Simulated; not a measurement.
CsCl-type TlCl, treated with r²SCAN (plane waves, PAW).

Settings: plane-wave cutoff 600 eV, 6×6×6 k mesh, finite displacements, scalar-relativistic PAW data made under PBE.

Cell (measured lattice):

```yaml
crystal:
  lattice:
    - [3.84160, 0.00000, 0.00000]
    - [0.00000, 3.84160, 0.00000]
    - [0.00000, 0.00000, 3.84160]
  atoms:
    - { symbol: Tl, position: [0.00000, 0.00000, 0.00000] }
    - { symbol: Cl, position: [0.50000, 0.50000, 0.50000] }
```

Problem. Predict the high-frequency dielectric constant, Born effective charge (magnitude), TO(Γ) frequency and zone-centre LO phonon frequency.

Solution. 
high-frequency dielectric constant: 4.92
Born effective charge (magnitude): 2.03 e
TO(Γ) frequency: 45 cm⁻¹
zone-centre LO phonon frequency: 161 cm⁻¹

Measured, for comparison: high-frequency dielectric constant 4.76 (300 K, no zero-point or thermal correction; as tabulated in Rakita et al. (2019), arXiv:1907.03971). Computed (rounded) less measured: high-frequency dielectric constant +3 %.

Note: the cell isn't this level's own, so it is under some stress, which shifts stiffness and frequencies.

Spin–orbit coupling is not included; it can shift volumes and moduli of such heavy elements.

It cost roughly 5 core-minutes of CPU time.

The program is a quantum-chemistry and plane-wave code.
